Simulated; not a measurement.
Results of PBE (PAW) for cubic perovskite BaTiO₃ (cubic high-temperature phase).

Settings: plane-wave cutoff 520 eV, 8×8×8 k mesh, Fermi–Dirac smearing 0.01 eV, no spin polarisation, scalar-relativistic PAW data made under PBE.

A third-order Birch–Murnaghan fit to the energies gives V0 = 12.986 Å³/atom, B0 = 163 GPa, B′ = 4.5.

| V (Å³/atom) | P (GPa) |
|---|---|
| 12.207 | 11.58 |
| 12.467 | 7.29 |
| 12.727 | [?] |
| 12.986 | 0.00 |
| 13.246 | [?] |
| 13.506 | [?] |
| 13.766 | [?] |

Question: Estimate the withheld pressures from this fit; the answers are the runs' own values.

Answer: 
- 12.727, P (GPa): 3.44
- 13.246, P (GPa): -3.08
- 13.506, P (GPa): -5.84
- 13.766, P (GPa): -8.32

The formula P = (3/2) B0 (x^(7/3) − x^(5/3)) [1 + (3/4)(B′ − 4)(x^(2/3) − 1)] with x = V0/V meets the computed pressures within 0.03 GPa when these rounded values are put in.

Measured, for comparison: bulk modulus 162 GPa (temperature not stated, not corrected to a static lattice, sources range from 162 to 173; as tabulated in Matsushita et al. (2011), arXiv:1104.2769). Computed less measured: bulk modulus +0.6 % (inside the range of the sources held). A static lattice is as a rule a little smaller and stiffer than an uncorrected measurement, which can account for part of this in the bulk modulus.

Note: the relaxation could not lower the start's symmetry, so the cell can be a saddle point above a distorted one.

Spin–orbit coupling is not included.

The computed numbers hold no vibrational or temperature effects.

The result took about 60 core-seconds (a rough figure).

The program is a quantum-chemistry and plane-wave code.
